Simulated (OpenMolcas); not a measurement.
# CH (SMILES [CH]), step by step

Wanted: a series of 9 runs (ROHF/ANO-R0, CASSCF(5,5)/ANO-R2, DMRG(5,5)/ANO-R2) of CH. The setting varied is the bond dimension. 

The calculation is run with OpenMolcas 26.06.

**What is known from experiment.**

**Q: What was measured, and how?**

A: Both sources treat gas-phase CH. One fits rovibronic lines from laboratory and stellar spectra together [1]. The other records the C²Σ⁺–X²Π bands by pulsed cavity ring-down spectroscopy in a supersonic acetylene/argon slit-jet plasma, and fits them jointly with earlier lines [2]. Uncertainties on the fitted constants are one standard deviation. Values are for ¹²CH unless ¹³CH is named.

**Q: How long is the bond?**

A: In the X²Π ground state the equilibrium length is 1.1198 Å [1]. It is 1.1037 Å in A²Δ and 1.1637 Å in B²Σ⁻ [1]; the last appears to rest on two fitted levels, v = 0 and 1.

For C²Σ⁺ the sources disagree: 1.12777 Å [1] against 1.115798 ± 0.000017 Å [2]. The second is consistent with the equilibrium rotational constant of 14.5634 ± 0.0004 cm⁻¹ [2]. The first is the length that follows from the v = 0 constant, so it appears to be an r₀ value listed as r_e, and the shorter length is the one to compare with a computed minimum.

**Q: What are the rotational constants of the individual levels?**

A: For v = 0 they are 14.19225 ± 0.00006 cm⁻¹ in X²Π, 14.57906 ± 0.00006 cm⁻¹ in A²Δ and 12.6403 ± 0.0002 cm⁻¹ in B²Σ⁻ [1]. Ground-state ¹³CH has 14.1084 ± 0.0001 cm⁻¹ [1].

For C²Σ⁺, v = 0, the two fits give 14.25572 ± 0.00009 cm⁻¹ [1] and 14.25556 ± 0.00004 cm⁻¹ [2], the latter from a larger set of lines. The constant falls to 13.5144 ± 0.0003 cm⁻¹ in v = 1 and 12.6058 ± 0.0004 cm⁻¹ in v = 2 [2].

**Q: What are the vibrational frequencies?**

A: The ground-state fundamental lies at 2732.979 ± 0.001 cm⁻¹, and at 2725.167 ± 0.002 cm⁻¹ in ¹³CH [1]. The harmonic frequency of the ground state is 2860.92 cm⁻¹ [1]. Anharmonicity thus lowers the fundamental by 128 cm⁻¹, and a harmonic calculation is to be set against the higher figure.

The harmonic frequency is 2923.38 cm⁻¹ in A²Δ [1]. In C²Σ⁺ it is 2853.17 cm⁻¹ [1] or 2853.42 ± 0.03 cm⁻¹ [2].

**Q: What are the electronic and dissociation energies?**

A: Measured between potential minima, A²Δ lies 23148.74 cm⁻¹ above the ground state [1]. C²Σ⁺ lies 31809.64 cm⁻¹ [1] or 31809.54 ± 0.01 cm⁻¹ [2] above it. The C–X origin between the v = 0 levels is at 31791.6484 ± 0.0006 cm⁻¹ [2].

The spin-orbit constant for v = 0 is 28.143 ± 0.008 cm⁻¹ in ground-state ¹³CH and −1.102 ± 0.001 cm⁻¹ in A²Δ of ¹²CH [1].

The ground-state well depth D_e is 29374 ± 10 cm⁻¹, quoted from earlier work [1]. The dissociation energy from the lowest level, D₀, is given as 27960 ± 10 cm⁻¹ [1]. The two differ by the zero-point energy and do not appear to be independent determinations.

Sources

[1] "CH in stellar atmospheres: an extensive linelist" (2014, arXiv:1410.4005)
[2] "Cavity Ring-down UV spectroscopy of the C$^2\Sigma^+$-X$^2\Pi$ electronic transition of CH" (2019, arXiv:1905.00251)

The runs below aren't set against these values.

### 1 The system as given

CH has 2 atoms, charge 0, and is taken as a doublet. SMILES: `[CH]`. Geometry: relaxed at PBE0-D4/def2-TZVP.

Bond lengths: C1–H2 1.122 Å.

### 2 A single-point energy at ROHF/ANO-R0 (sfX2C) (run 1)

step1.input

```
* CH Hartree-Fock
>>> EXPORT MOLCAS_PRINT=2

&GATEWAY
 Coord
 2
 angstrom
 C        0.000000       0.000000      -0.004060
 H        0.000000       0.000000       1.118400
 Basis=ANO-R0
 Group=NoSym

&SEWARD

&SCF
 UHF
 Spin=2
 PrOrbitals=1 1

&RASSCF
 FileOrb=$Project.UnaOrb
 Spin=2
 Nactel=1 0 0
 Inactive=3
 Ras2=1
 OutOrbitals=Canonical
 OrbListing=Nothing
```

Command:

```console
$ export MOLCAS_MEM=1860
$ pymolcas step1.input > step1.log
```

Log:

```text
--- Start Module: gateway ---
[...]
--- Stop Module: gateway /rc=_RC_ALL_IS_WELL_ ---
[...]
      Basis functions            6
[...]
--- Start Module: scf ---
[...]
       Convergence after   9 Iterations
[...]
::    Total SCF energy                                -38.1379996405
[...]
      Total spin, S                                     0.5016368463
[...]
--- Stop Module: scf /rc=_RC_ALL_IS_WELL_ ---
[...]
--- Start Module: rasscf ---
[...]
      Number of active orbitals                  1
[...]
      Spin quantum number                      0.5
[...]
      Active orbitals                            1
[...]
      Number of CSFs                             1
[...]
      Number of root(s) required                 1
[...]
      Convergence after  7 iterations
[...]
      printout of CI-coefficients larger than  0.05 for root  1
      energy=     -38.137149
      conf/sym  1     Coeff  Weight
             1  u   1.00000 1.00000
      Natural orbitals and occupation numbers for root  1
      sym 1:   1.000000
      ************************************************************************************************************************
      *                                                    Final results                                                     *
[...]
::    RASSCF root number  1 Total energy:    -38.13714936
[...]
      Total electronic charge=    7.000000
      Total            charge=   -0.000000
[...]
      Dipole Moment (debye):
      Origin of the operator (angstrom)=    0.0000    0.0000    0.0829
                   X=  3.5780E-14               Y= -2.6012E-12               Z=  1.0399E+00           Total=  1.0399E+00
      Quadrupole Moment (debye*angstrom):
[...]
--- Stop Module: rasscf /rc=_RC_ALL_IS_WELL_ ---
[...]
```

It took 4.8 s on 1 thread of AMD EPYC 7R43 (Zen 3), shared host; peak memory 0.41 GiB.

### 3 The energy at CASSCF(5,5)/ANO-R2 (sfX2C) (run 2)

step2.input

```
&GATEWAY
Coord
2
angstrom
C        0.000000       0.000000      -0.004060
H        0.000000       0.000000       1.118400
Basis
ANO-R0
Group
NoSym
&SEWARD
&RASSCF
FileOrb
$CurrDir/step1.RasOrb
Spin
2
Nactel
5 0 0
Inactive
1
Ras2
5
OrbListing
Nothing
>>> COPY $Project.RunFile RUNFIL1
>>> COPY $Project.RasOrb INPORB
&GATEWAY
Coord
2
angstrom
C        0.000000       0.000000      -0.004060
H        0.000000       0.000000       1.118400
Basis
ANO-R2
Group
NoSym
&SEWARD
>>> COPY $Project.RunFile RUNFIL2
&EXPBAS
&RASSCF
FileOrb
$Project.ExpOrb
Spin
2
Nactel
5 0 0
Inactive
1
Ras2
5
OrbListing
Nothing
```

Command:

```console
$ export MOLCAS_MEM=1860
$ pymolcas step2.input > step2.log
```

Log:

```text
--- Start Module: gateway ---
[...]
--- Stop Module: gateway /rc=_RC_ALL_IS_WELL_ ---
[...]
      Basis functions            6
[...]
      Number of active orbitals                  5
[...]
      Spin quantum number                      0.5
[...]
      Active orbitals                            5
[...]
      Number of CSFs                            75
[...]
      Number of root(s) required                 1
[...]
      Convergence after  4 iterations
[...]
      printout of CI-coefficients larger than  0.05 for root  1
      energy=     -38.172174
      conf/sym  11111     Coeff  Weight
             1  22u00  -0.38477 0.14805
             4  220u0  -0.89408 0.79938
            10  202u0   0.17680 0.03126
            30  20u20  -0.07608 0.00579
            59  020u2  -0.07864 0.00618
      Natural orbitals and occupation numbers for root  1
      sym 1:   1.977321   1.919058   0.078825   1.000000   0.024797
      ************************************************************************************************************************
      *                                                    Final results                                                     *
[...]
::    RASSCF root number  1 Total energy:    -38.17217435
[...]
      Basis functions           47
[...]
--- Start Module: expbas ---
[...]
--- Stop Module: expbas /rc=_RC_ALL_IS_WELL_ ---
--- Start Module: rasscf ---
[...]
      Convergence after 15 iterations
[...]
      Natural orbitals and occupation numbers for root  1
      sym 1:   1.979207   1.927298   1.000000   0.069519   0.023976
      ************************************************************************************************************************
      *                                                    Final results                                                     *
[...]
::    RASSCF root number  1 Total energy:    -38.33630936
[...]
      Total electronic charge=    7.000000
      Total            charge=   -0.000000
[...]
      Dipole Moment (debye):
      Origin of the operator (angstrom)=    0.0000    0.0000    0.0829
                   X=  1.0302E-08               Y=  4.1022E-09               Z=  1.4136E+00           Total=  1.4136E+00
      Quadrupole Moment (debye*angstrom):
[...]
--- Stop Module: rasscf /rc=_RC_ALL_IS_WELL_ ---
[...]
```

Run time: 8.4 s. Hardware: 1 thread of AMD EPYC 7R43 (Zen 3), shared host; peak memory 0.41 GiB.

Runs 3 to 6 aren't shown in full; the table further down has their settings and results.

### 4 The energy at DMRG(5,5)/ANO-R2 (sfX2C, bond dimension 32) (run 7)

step7.input

```
>>> EXPORT MOLCAS_PRINT=2

&GATEWAY
  COORD
  2
  angstrom
  C        0.000000       0.000000      -0.004060
  H        0.000000       0.000000       1.118400
  BASIS = ANO-R2
  GROUP = NoSym

&SEWARD

&RASSCF
  FILEORB = $CurrDir/step2.RasOrb
  SPIN = 2
  NACTEL = 5 0 0
  INACTIVE = 1
  RAS2 = 5
  ORBLISTING = Nothing
  DMRG
  RGINPUT
  nsweeps = 6
  max_bond_dimension = 32
  EndRG
```

Command:

```console
$ export MOLCAS_MEM=1860
$ pymolcas step7.input > step7.log
```

Log:

```text
--- Start Module: gateway ---
[...]
--- Stop Module: gateway /rc=_RC_ALL_IS_WELL_ ---
--- Start Module: seward ---
[...]
      Basis functions           47
--- Stop Module: seward /rc=_RC_ALL_IS_WELL_ ---
[...]
--- Start Module: rasscf ---
[...]
      Number of active orbitals                  5
[...]
      Spin quantum number                      0.5
[...]
      Active orbitals                            5
[...]
      Jacobi-Davidson threshold                   0.100E-10
[...]
      Number of root(s) required                 1
[...]
      Convergence after  4 iterations
[...]
      Natural orbitals and occupation numbers for root  1
      sym 1:   1.979207   1.927299   1.000000   0.069519   0.023976
      ************************************************************************************************************************
      *                                                    Final results                                                     *
[...]
::    RASSCF root number  1 Total energy:    -38.33630936
[...]
      Total electronic charge=    7.000000
      Total            charge=   -0.000000
[...]
      Dipole Moment (debye):
      Origin of the operator (angstrom)=    0.0000    0.0000    0.0829
                   X=  1.5341E-08               Y= -3.6620E-08               Z=  1.4136E+00           Total=  1.4136E+00
      Quadrupole Moment (debye*angstrom):
[...]
--- Stop Module: rasscf /rc=_RC_ALL_IS_WELL_ ---
[...]
```

Wall time 6.6 s (1 thread of AMD EPYC 7R43 (Zen 3), shared host); peak memory 0.38 GiB.

Run 8 isn't shown in full; the table further down has it.

### 5 A single-point energy at DMRG(5,5)/ANO-R2 (sfX2C, bond dimension 128) (run 9)

step9.inp

```
&gateway
 coord
 2
 angstrom
 C        0.000000       0.000000      -0.004060
 H        0.000000       0.000000       1.118400
 basis
 ANO-R2
 group
 NoSym

&seward

&rasscf
 fileorb
 $CurrDir/step2.RasOrb
 spin
 2
 nactel
 5 0 0
 inactive
 1
 ras2
 5
 orblisting
 Nothing
 dmrg
 rginput
 nsweeps = 6
 max_bond_dimension = 128
 EndRG
```

Command:

```console
$ export MOLCAS_MEM=1860
$ pymolcas step9.inp > step9.log
```

Log:

```text
--- Start Module: gateway ---
[...]
--- Stop Module: gateway /rc=_RC_ALL_IS_WELL_ ---
--- Start Module: seward ---
[...]
      Basis functions           47
--- Stop Module: seward /rc=_RC_ALL_IS_WELL_ ---
[...]
--- Start Module: rasscf ---
[...]
      Number of active orbitals                  5
[...]
      Spin quantum number                      0.5
[...]
      Active orbitals                            5
[...]
      Jacobi-Davidson threshold                   0.100E-10
[...]
      Number of root(s) required                 1
[...]
      Convergence after  4 iterations
[...]
      Natural orbitals and occupation numbers for root  1
      sym 1:   1.979207   1.927299   1.000000   0.069519   0.023976
      ************************************************************************************************************************
      *                                                    Final results                                                     *
[...]
::    RASSCF root number  1 Total energy:    -38.33630936
[...]
      Total electronic charge=    7.000000
      Total            charge=   -0.000000
[...]
      Dipole Moment (debye):
      Origin of the operator (angstrom)=    0.0000    0.0000    0.0829
                   X=  1.5341E-08               Y= -3.6620E-08               Z=  1.4136E+00           Total=  1.4136E+00
      Quadrupole Moment (debye*angstrom):
[...]
--- Stop Module: rasscf /rc=_RC_ALL_IS_WELL_ ---
[...]
```

Run time: 8.4 s. Hardware: 1 thread of AMD EPYC 7R43 (Zen 3), shared host; peak memory 0.38 GiB.

### 6 The series

| run | level | bond dimension | active rule | energy (Eh) | dipole moment (D) of the reference | wall time |
| --- | --- | --- | --- | --- | --- | --- |
| 1 | ROHF/ANO-R0 (sfX2C) | – | – | -38.137149 | 1.04 | 4.8 s |
| 2 | CASSCF(5,5)/ANO-R2 (sfX2C) | – | full valence | -38.336309 | 1.41 | 8.4 s |
| 3 | DMRG(5,5)/ANO-R2 (sfX2C, bond dimension 2) | 2 | full valence | -38.333389 | 1.42 | 17 s |
| 4 | DMRG(5,5)/ANO-R2 (sfX2C, bond dimension 4) | 4 | full valence | -38.335408 | 1.42 | 11 s |
| 5 | DMRG(5,5)/ANO-R2 (sfX2C, bond dimension 8) | 8 | full valence | -38.336309 | 1.41 | 6 s |
| 6 | DMRG(5,5)/ANO-R2 (sfX2C, bond dimension 16) | 16 | full valence | -38.336309 | 1.41 | 6.9 s |
| 7 | DMRG(5,5)/ANO-R2 (sfX2C, bond dimension 32) | 32 | full valence | -38.336309 | 1.41 | 6.6 s |
| 8 | DMRG(5,5)/ANO-R2 (sfX2C, bond dimension 64) | 64 | full valence | -38.336309 | 1.41 | 6.9 s |
| 9 | DMRG(5,5)/ANO-R2 (sfX2C, bond dimension 128) | 128 | full valence | -38.336309 | 1.41 | 8.4 s |

Convergence of the total energy of doublet CH with the bond dimension, against the last point:

```csv
bond dimension,from the last (mEh),wall time
2,+2.920,17 s
4,+0.901,11 s
8,+0.000,6 s
16,+0.000,6.9 s
32,+0.000,6.6 s
64,+0.000,6.9 s
128,+0.000,8.4 s
```

Convergence of the dipole moment (CASSCF density) of doublet CH with the bond dimension, against the last point:

```csv
bond dimension,from the last (D),wall time
2,+0.0062,17 s
4,+0.0105,11 s
8,+0.0000,6 s
16,+0.0000,6.9 s
32,+0.0000,6.6 s
64,+0.0000,6.9 s
128,+0.0000,8.4 s
```

### 7 Results

| quantity | value |
| --- | --- |
| run 9, DMRG(5,5)/ANO-R2: total energy | -38.33631 Eh |
| run 9, DMRG(5,5)/ANO-R2: dipole moment (CASSCF density) | 1.41 D |

What this shows: For the total energy of doublet CH to stay within 2 mEh of the last point, 4 is the first point of the series from which all later ones do (11 s against 8.4 s). For the total energy of doublet CH to stay within 0.5 mEh of the last point, 8 is the first point of the series from which all later ones do (6 s against 8.4 s). For the dipole moment (CASSCF density) of doublet CH to stay within 0.01 D of the last point, 8 is the first point of the series from which all later ones do (6 s against 8.4 s). In run 1 the basis is minimal, so the values are rough. All runs together took 75 s, the longest 17 s.
